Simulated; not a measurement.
# C4H6: a ladder of functionals and wavefunction methods

Aim: compute C4H6 with functionals from several rungs and with coupled cluster, and see how far each lands from CCSD(T) at the basis-set limit for the atomisation energy.

The runs use an electronic-structure code, Gaussian basis; functionals in def2-TZVPP, the program's frozen cores in correlated methods.

Levels to be run: LDA (SPW92), PBE-D4, revPBE-D4, BLYP-D4, r2SCAN-D4, B97M-V, PBE0-D4, B3LYP-D4, r2SCANh-D4, r2SCAN0-D4, HSE06-D4, BHLYP-D4, CAM-B3LYP-D4, LC-ωPBE, ωB97X-V, ωB97M-V, B2PLYP, PBE-QIDH; CCSD(T)/def2-SVP; CCSD(T)/def2-TZVPP; MP2/def2-QZVPP; extrapolation to the limit; RPA on PBE.

### Step 1. The relaxed structure

The geometry comes from an earlier relaxation with PBE0-D4 in a triple-zeta def2 set; it is a stationary point, not always the lowest conformer.

10 atoms, charge 0, spin multiplicity 1.

Atoms are counted from 1 here; the program's logs count them from 0.

Bond lengths: C1–C2 1.201 Å, C1–H5 1.064 Å, C2–C3 1.453 Å, C3–C4 1.526 Å, C3–H6 1.095 Å, C3–H7 1.095 Å, C4–H8 1.092 Å, C4–H9 1.091 Å, C4–H10 1.091 Å. Angles: C2–C1–H5 179.6°, C1–C2–C3 178.9°, C2–C3–C4 112.9°, C2–C3–H6 108.8°, C2–C3–H7 108.8°, C4–C3–H6 110.0°, C4–C3–H7 110.0°, H6–C3–H7 106.2°, C3–C4–H8 110.4°, C3–C4–H9 110.8°, C3–C4–H10 110.8°, H8–C4–H9 108.4°, H8–C4–H10 108.4°, H9–C4–H10 107.9°.

Geometry (Å):

```csv
atom,x (Å),y (Å),z (Å)
C1,-0.7051,1.6729,-1.3831
C2,-0.0527,0.8840,-0.7558
C3,0.7132,-0.0820,0.0140
C4,-0.1670,-0.9964,0.8617
H5,-1.2771,2.3750,-1.9418
H6,1.3204,-0.6799,-0.6736
H7,1.4188,0.4569,0.6550
H8,0.4476,-1.7044,1.4212
H9,-0.7576,-0.4160,1.5723
H10,-0.8575,-1.5612,0.2331
```

### Step 2. LDA

This LDA is Slater exchange with PW92 correlation.

in.yaml

```yaml
crystal:
  periodic: [false, false, false]
  atoms:
    - {symbol: C, position_ang: [-0.705120, 1.672891, -1.383081]}
    - {symbol: C, position_ang: [-0.052710, 0.883968, -0.755842]}
    - {symbol: C, position_ang: [0.713204, -0.081951, 0.013991]}
    - {symbol: C, position_ang: [-0.167039, -0.996434, 0.861650]}
    - {symbol: H, position_ang: [-1.277070, 2.375036, -1.941814]}
    - {symbol: H, position_ang: [1.320419, -0.679944, -0.673641]}
    - {symbol: H, position_ang: [1.418807, 0.456898, 0.655013]}
    - {symbol: H, position_ang: [0.447580, -1.704386, 1.421245]}
    - {symbol: H, position_ang: [-0.757620, -0.416002, 1.572259]}
    - {symbol: H, position_ang: [-0.857451, -1.561176, 0.233119]}
basis:
  gaussian: {orbitals: def2-TZVPP}
hamiltonian: {xc: lda}
output: {orbitals: {seedname: orbitals}}
```

Run with:

```console
dft run in.yaml --threads 4 --pin off --events-out ev --progress --plain --max-ram 10444MiB
```

Further steps of the session: PBE-D4 (GGA); revPBE-D4 (GGA); BLYP-D4 (GGA); r2SCAN-D4 (meta-GGA); B97M-V (meta-GGA); PBE0-D4 (hybrid); B3LYP-D4 (hybrid); r2SCANh-D4 (hybrid); r2SCAN0-D4 (hybrid); HSE06-D4 (hybrid); BHLYP-D4 (hybrid); CAM-B3LYP-D4 (range-separated); LC-ωPBE (range-separated); ωB97X-V (range-separated); ωB97M-V (range-separated); B2PLYP (double hybrid); PBE-QIDH (double hybrid); CCSD(T) in def2-SVP; CCSD(T) in def2-TZVPP; MP2 in def2-QZVPP; RPA on PBE orbitals.

Q: Predict the results of all the runs planned. Wanted: atomisation energy, CCSD(T)/CBS; farthest beyond LDA; mean size of error, GGA; mean size of error, meta-GGA; mean size of error, hybrid; mean size of error, range-separated; mean size of error, double hybrid; gap, smallest and largest; T1 diagnostic.

As calculated:

| quantity | value |
| --- | --- |
| atomisation energy, CCSD(T)/CBS | 4171.6 kJ/mol |
| functionals within 20.9 kJ/mol (0.5 %) | revPBE-D4, BLYP-D4, r2SCAN-D4, B97M-V, B3LYP-D4, r2SCANh-D4, LC-ωPBE, ωB97X-V, ωB97M-V, B2PLYP, PBE-QIDH |
| farthest beyond LDA | PBE-D4 (+106.5 kJ/mol) |
| mean size of error, GGA | 39.3 kJ/mol |
| mean size of error, meta-GGA | 9.5 kJ/mol |
| mean size of error, hybrid | 40.5 kJ/mol |
| mean size of error, range-separated | 9.5 kJ/mol |
| mean size of error, double hybrid | 12.2 kJ/mol |
| gap, smallest and largest | 6.39 eV (BLYP-D4), 13.59 eV (LC-ωPBE) |
| T1 diagnostic | 0.0106 |
| triples share of the correlation energy | 4.3 % |

What this shows: LDA overbinds by 576.7 kJ/mol (14 %). PBE-D4 is off by +106.5 kJ/mol. Double hybrids carry the basis error of their MP2 part in triple zeta, and no dispersion term here, so their miss is partly the set-up's. The rungs range-separated, meta-GGA, double hybrid miss on average by less than the doubt on the reference (20.9 kJ/mol), so they tie. The reference freezes the cores and leaves out relativity and excitations past (T), so misses under about 20.9 kJ/mol can't be ranked. Hartree-Fock recovers 75 % of the binding; the rest is correlation. CCSD(T) in def2-SVP is off by -151.5 kJ/mol, worse than the median functional, from the basis alone. The gap grows from 6.4 to 13.6 eV across the functionals, mostly with the share of exact exchange. Against the measured enthalpy of formation, CCSD(T)/CBS is off by +14.7 kJ/mol and PBE-D4 by -91.8 kJ/mol. Left out at every level are anharmonicity, which would lower the calculated values a little, and the spin-orbit lowering of the C atoms, which would raise them a little; core-valence correlation, missing in the reference, would lower it.

**Sources of the measured values.**

From Active Thermochemical Tables 1.112, for the gas of C4H6 at 298.15 K: enthalpy of formation 165.39 ± 0.85 kJ/mol.

Timing: 23 of the runs behind this (inputs of 10 atoms) took 0.75 to 62 s of wall time each (median 2.4 s), on 4 threads of Arm Neoverse V1. Among them: revPBE-D4/def2-TZVPP single point, 1.1 s; BHLYP-D4/def2-TZVPP single point, 1.4 s; CCSD(T)/def2-SVP single point, 1.6 s; r2SCANh-D4/def2-TZVPP single point, 2.5 s; wB97M-V/def2-TZVPP single point, 5.5 s; PBE0-D4/def2-TZVP vibrational analysis, 62 s. Each time covers all that its run computed. The hosts were shared, so the times are rough. The program was a development build.
